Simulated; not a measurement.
**Question.** AlNi (CsCl type, Pm-3m) is relaxed with DFT-PBE with PAW potentials. What lattice parameters of the conventional cell result?

**Answer.** a = 2.893 Å.

Measured, for comparison: a (Å) 2.882 [static lattice; 0 K; as given in H. Levämäki, M. P. J. Punkkinen, K. Kokko et al., Physical Review B (2014), arXiv:1402.3671] against 2.893. The calculation is for a static lattice.

The cell was relaxed with PBE under the symmetry of its start. The workflow began spin-polarised and lost its moments.

Potentials: the later of the program's two PAW sets.
